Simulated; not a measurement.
# NH2O (quartet): one geometry, many settings at distance O1–H3 along a hydrogen transfer = 1.039 Å, part 2 of 2

Gaussian basis; the settings change from run to run. Earlier steps stand in the parts before.

## Step 6: CCSDT on UHF/6-31G

Input file in.yaml:

```yaml
crystal:
  periodic: [false, false, false]
  atoms:
    - {symbol: O, position_ang: [-1.142874, -0.029165, 0.000000]}
    - {symbol: H, position_ang: [-1.392183, 0.897410, 0.000000]}
    - {symbol: H, position_ang: [-0.103874, -0.029165, 0.000000]}
    - {symbol: N, position_ang: [1.413126, -0.029165, 0.000000]}
basis:
  gaussian: {orbitals: 6-31G}
magnetization: {spin_polarized: true, initial_magnetization: 3}
correlation: {method: ccsdt, electrons: valence}
```

Launch:

```bash
> dft run in.yaml --threads 1 --pin off --events-out ev --progress --plain --max-ram 2393MiB
```

What it wrote:

```text
Functional definition: HF
  name "HF"
  cite "Fock, Z. Phys. 61, 126 (1930) doi:10.1007/BF01340294"
  parent pbe
  exchange = exact_x
  correlation = 0
443 factors; integrals over basis functions are off by at most 3.2e-8 eV
mean field evaluation 1: about -3544.2389 eV, gradient 2.2e1 eV
mean field evaluation 2: about -3544.2585 eV, gradient 2.2e1 eV
mean field evaluation 4: about -3546.6514 eV, gradient 2.5e0 eV
mean field evaluation 8: about -3546.7374 eV, gradient 1.9e-1 eV
mean field evaluation 16: about -3546.0076 eV, gradient 1.3e1 eV
mean field evaluation 32: about -3542.3535 eV, gradient 7.8e-2 eV
mean field -3546.73825544 eV, -130.3402268220 hartree, gradient 3.8e-6 eV, S^2 3.760322; 0 other end points of the search recorded, 0 dependent functions left out
2 core orbitals not correlated: weight in the atoms' cores, before any rotation towards them, 1.000 or more for the frozen orbitals, at most 0.000 for the correlated occupied ones
reference -3546.73825544 eV, -130.3402268220 hartree; 8, 5 occupied and 12, 15 virtual orbitals, 443 factors
second order -4.37033317 eV of doubles, -0.00000000 eV of singles
cycle   1  -4.55769118 eV  change   -1.9e-1 eV  update   5.2e-2
cycle   2  -4.74685159 eV  change   -1.9e-1 eV  update   2.0e-2
cycle   3  -4.81197628 eV  change   -6.5e-2 eV  update   1.2e-2
cycle   4  -4.81665486 eV  change   -4.7e-3 eV  update   4.9e-3
cycle   5  -4.81648770 eV  change    1.7e-4 eV  update   3.4e-3
cycle   6  -4.81722025 eV  change   -7.3e-4 eV  update   1.7e-3
cycle   7  -4.81733093 eV  change   -1.1e-4 eV  update   7.5e-4
cycle   8  -4.81733261 eV  change   -1.7e-6 eV  update   3.7e-4
cycle   9  -4.81739396 eV  change   -6.1e-5 eV  update   1.8e-4
cycle  10  -4.81741201 eV  change   -1.8e-5 eV  update   8.9e-5
cycle  11  -4.81736093 eV  change    5.1e-5 eV  update   4.5e-5
cycle  12  -4.81736772 eV  change   -6.8e-6 eV  update   2.5e-5
cycle  13  -4.81737711 eV  change   -9.4e-6 eV  update   1.2e-5
cycle  14  -4.81738239 eV  change   -5.3e-6 eV  update   5.8e-6
cycle  15  -4.81738487 eV  change   -2.5e-6 eV  update   3.0e-6
cycle  16  -4.81738486 eV  change    1.8e-8 eV  update   1.3e-6
Total energy: -3551.55564030 eV, -130.5172624502 hartree
```

It took 1.6 s on 1 thread of Arm Neoverse V2, shared host.

From the report: ⟨S²⟩ of the determinant 3.760 (pure quartet: 3.75); correlation -4.8174 eV; T1 0.011; largest double amplitude 0.05.

## Step 7: CISDT/STO-3G

in.yaml: that of step 6 with these lines changed.

```diff
@@ -8,4 +8,5 @@
 basis:
-  gaussian: {orbitals: 6-31G}
-magnetization: {spin_polarized: true, initial_magnetization: 3}
-correlation: {method: ccsdt, electrons: valence}
+  gaussian: {orbitals: STO-3G}
+magnetization: {spin_polarized: false, initial_magnetization: 3}
+correlation: {active_space: {ras: {orbitals: [7, 3, 2], electrons: 17, max_holes: 3, max_particles: 3}, fixed_orbitals: true}}
+accuracy: high
```

Launched as before.

What it wrote:

```text
Functional definition: HF
  name "HF"
  cite "Fock, Z. Phys. 61, 126 (1930) doi:10.1007/BF01340294"
  parent pbe
  exchange = exact_x
  correlation = 0
181 factors; integrals over basis functions are off by at most 4.2e-8 eV
mean field evaluation 1: about -3499.2694 eV, gradient 1.9e1 eV
mean field evaluation 2: about -3499.3154 eV, gradient 1.9e1 eV
mean field evaluation 4: about -3500.9498 eV, gradient 1.3e0 eV
mean field evaluation 8: about -3500.9599 eV, gradient 2.3e-3 eV
mean field -3500.95985079 eV, -128.6579014807 hartree, gradient 2.7e-8 eV, S^2 3.750000; 0 other end points of the search recorded, 0 dependent functions left out
reference -3500.95985079 eV, -128.6579014807 hartree; 10, 7 occupied and 2, 5 virtual orbitals, 181 factors
state -3502.51249367 eV, -128.7149600540 hartree
Total energy: -3502.51249367 eV, -128.7149600540 hartree
```

Run time: 0.3 s. Hardware: 1 thread of Arm Neoverse V2, shared host.

From the report: 7,589 determinants.

## Step 8: NEVPT2(5,7)/6-31G*

in.yaml: that of step 7 with these lines changed.

```diff
@@ -8,5 +8,6 @@
 basis:
-  gaussian: {orbitals: STO-3G}
+  gaussian: {orbitals: "6-31G*"}
 magnetization: {spin_polarized: false, initial_magnetization: 3}
-correlation: {active_space: {ras: {orbitals: [7, 3, 2], electrons: 17, max_holes: 3, max_particles: 3}, fixed_orbitals: true}}
-accuracy: high
+correlation: {method: sc_nevpt2, electrons: all, active_space: {window: {electrons: 5, orbitals: 7}}}
+scf: {lower_state_search: off}
+output: {forces: true}
```

The command is unchanged.

What it wrote:

```text
Functional definition: HF
  name "HF"
  cite "Fock, Z. Phys. 61, 126 (1930) doi:10.1007/BF01340294"
  parent pbe
  exchange = exact_x
  correlation = 0
these checks for a lower state are left out or cut short: stability, starts, cluster_reference, orbital_swaps, neighbouring_geometries, increment
324 factors; integrals over basis functions are off by at most 7.1e-4 eV
mean field evaluation 1: about -3544.4215 eV, gradient 3.2e1 eV
mean field evaluation 2: about -3544.4281 eV, gradient 3.2e1 eV
mean field evaluation 4: about -3547.2363 eV, gradient 3.8e0 eV
mean field evaluation 8: about -3547.3217 eV, gradient 4.5e-1 eV
mean field -3547.32394115 eV, -130.3617503749 hartree, gradient 4.1e-6 eV, S^2 3.750000; 0 other end points of the search recorded, 0 dependent functions left out
reference -3547.32394115 eV, -130.3617503749 hartree; 10, 7 occupied and 24, 27 virtual orbitals, 324 factors
state -3548.10158849 eV, -130.3903283874 hartree
state -3548.10158849 eV, -130.3903283874 hartree; corrected -3554.89300535 eV, -130.6399083534 hartree
the calculation of the forces begins
Total energy: -3554.89300535 eV, -130.6399083534 hartree
Atom 0 at    -1.142874    -0.029165     0.000000 Å, force     1.709133    -0.666731    -0.000000 eV/Å
Atom 1 at    -1.392183     0.897410     0.000000 Å, force    -0.023755     0.545232    -0.000000 eV/Å
Atom 2 at    -0.103874    -0.029165     0.000000 Å, force    -3.441124     0.129618     0.000000 eV/Å
Atom 3 at     1.413126    -0.029165     0.000000 Å, force     1.755747    -0.008119    -0.000000 eV/Å
Dipole moment:     0.337119     0.348154     0.000000 e Å
Checks for a lower state left out: stability, starts, cluster_reference, orbital_swaps, neighbouring_geometries, increment
```

Wall time 0.99 s (1 thread of Arm Neoverse V2, shared host).

From the report: 130 determinants; active occupations 1.98, 1.00, 1.00, 1.00, 0.02, 0.00, 0.00.

## Step 9: CCSDT(Q)/6-31G

Input file in.yaml:

```yaml
crystal:
  periodic: [false, false, false]
  atoms:
    - {symbol: O, position_ang: [-1.142874, -0.029165, 0.000000]}
    - {symbol: H, position_ang: [-1.392183, 0.897410, 0.000000]}
    - {symbol: H, position_ang: [-0.103874, -0.029165, 0.000000]}
    - {symbol: N, position_ang: [1.413126, -0.029165, 0.000000]}
basis:
  gaussian: {orbitals: 6-31G}
magnetization: {spin_polarized: true, initial_magnetization: 3}
hamiltonian: {xc: {name: B3LYP}}
correlation: {method: ccsdt_q, electrons: outside_noble_gas}
scf: {omitted_lower_state_checks: [cluster_reference]}
output: {forces: true}
```

Same command.

What it wrote:

```text
Functional definition: B3LYP
  name "B3LYP"
  cite "Stephens, Devlin, Chabalowski & Frisch, J. Phys. Chem. 98, 11623 (1994) doi:10.1021/j100096a001"
  cite "Becke, Phys. Rev. A 38, 3098 (1988) doi:10.1103/PhysRevA.38.3098"
  cite "Lee, Yang & Parr, Phys. Rev. B 37, 785 (1988) doi:10.1103/PhysRevB.37.785"
  cite "Vosko, Wilk & Nusair, Can. J. Phys. 58, 1200 (1980) doi:10.1139/p80-159"
  parameter a0 = 0.2
  parameter ax = 0.72
  parameter ac = 0.81
  exchange = (1 - a0 - ax)*slater_x + ax*b88_x + a0*exact_x
  correlation = (1 - ac)*vwn_rpa_c + ac*lyp_c
these checks for a lower state are left out or cut short: cluster_reference
443 factors; integrals over basis functions are off by at most 3.2e-8 eV
mean field evaluation 1: about -3559.6064 eV, gradient 3.3e1 eV
mean field evaluation 2: about -3559.6463 eV, gradient 3.3e1 eV
mean field evaluation 4: about -3562.4480 eV, gradient 1.3e1 eV
mean field evaluation 8: about -3563.5492 eV, gradient 2.7e-1 eV
mean field evaluation 16: about -3563.5500 eV, gradient 3.0e-5 eV
mean field evaluation 32: about -3524.7872 eV, gradient 5.1e1 eV
mean field -3563.54998500 eV, -130.9580464877 hartree, gradient 2.6e-6 eV, S^2 3.755635; 0 other end points of the search recorded, 0 dependent functions left out
2 core orbitals not correlated: weight in the atoms' cores, before any rotation towards them, 1.000 or more for the frozen orbitals, at most 0.000 for the correlated occupied ones
reference -3546.33037827 eV, -130.3252376124 hartree; 8, 5 occupied and 12, 15 virtual orbitals, 443 factors
second order -4.65999360 eV of doubles, -0.26058899 eV of singles
cycle   1  -4.90121369 eV  change    1.9e-2 eV  update   6.1e-2
cycle   2  -5.07467651 eV  change   -1.7e-1 eV  update   3.8e-2
cycle   3  -5.19305864 eV  change   -1.2e-1 eV  update   1.2e-2
cycle   4  -5.20337665 eV  change   -1.0e-2 eV  update   6.1e-3
cycle   5  -5.20277208 eV  change    6.0e-4 eV  update   2.4e-3
cycle   6  -5.20197073 eV  change    8.0e-4 eV  update   1.1e-3
cycle   7  -5.20182199 eV  change    1.5e-4 eV  update   6.1e-4
cycle   8  -5.20187863 eV  change   -5.7e-5 eV  update   3.1e-4
cycle   9  -5.20192566 eV  change   -4.7e-5 eV  update   1.4e-4
cycle  10  -5.20196711 eV  change   -4.1e-5 eV  update   7.0e-5
cycle  11  -5.20190742 eV  change    6.0e-5 eV  update   3.5e-5
cycle  12  -5.20190327 eV  change    4.1e-6 eV  update   1.6e-5
cycle  13  -5.20190245 eV  change    8.2e-7 eV  update   8.3e-6
cycle  14  -5.20190708 eV  change   -4.6e-6 eV  update   4.5e-6
cycle  15  -5.20190848 eV  change   -1.4e-6 eV  update   2.2e-6
cycle  16  -5.20190974 eV  change   -1.3e-6 eV  update   1.2e-6
perturbative correction -0.01541577 eV, -0.0005665190 hartree
the calculation of the forces begins
Total energy: -3551.54770378 eV, -130.5169707883 hartree
Atom 0 at    -1.142874    -0.029165     0.000000 Å, force     1.923564    -0.698829     0.000000 eV/Å
Atom 1 at    -1.392183     0.897410     0.000000 Å, force    -0.632700     1.023362     0.000000 eV/Å
Atom 2 at    -0.103874    -0.029165     0.000000 Å, force    -3.139919    -0.328541    -0.000000 eV/Å
Atom 3 at     1.413126    -0.029165     0.000000 Å, force     1.849056     0.004007     0.000000 eV/Å
Dipole moment:     0.376238     0.398603    -0.000000 e Å
Checks for a lower state left out: cluster_reference
```

Wall time 28 s (1 thread of Arm Neoverse V2, shared host); peak memory 0.45 GiB.

From the report: ⟨S²⟩ of the determinant 3.756 (pure quartet: 3.75); correlation -5.2173 eV; T1 0.023; largest double amplitude 0.05. The orbitals are Kohn-Sham ones, so correlation energy and T1 don't compare with those on Hartree-Fock orbitals.

## Step 10: The runs in one table

```tsv
level	correlated	functions	energy (eV)	time
BCCD on UHF/6-31G*	outside noble gas	34	-3555.3352	1.4 s
BCCD(T) on ROHF/STO-3G	valence	12	-3502.5261	0.15 s
BCCD(T) on ROHF/STO-3G	valence	12	-3502.5260	0.27 s
CCSDT on ROHF/STO-3G	valence	12	-3502.5285	0.54 s
CCSDT on UHF/6-31G	valence	22	-3551.5556	1.6 s
CISDT/STO-3G	all	12	-3502.5125	0.3 s
NEVPT2(5,7)/6-31G*	all	34	-3554.8930	0.99 s
CCSDT(Q)/6-31G (on B3LYP orbitals)	outside noble gas	22	-3551.5477	28 s
```

## Step 11: Results

What follows sums up all 2 parts.

| quantity | value |
| --- | --- |
| runs | 8 |
| quickest | BCCD(T) on ROHF/STO-3G, 0.15 s |
| slowest | CCSDT(Q)/6-31G (on B3LYP orbitals), 28 s |

Total energies in different bases, with other cores or another treatment of relativity can't be set against each other. CCSDT(Q)/6-31G (on B3LYP orbitals) took 187 times as long as BCCD(T) on ROHF/STO-3G; the jobs differ in more than the method.
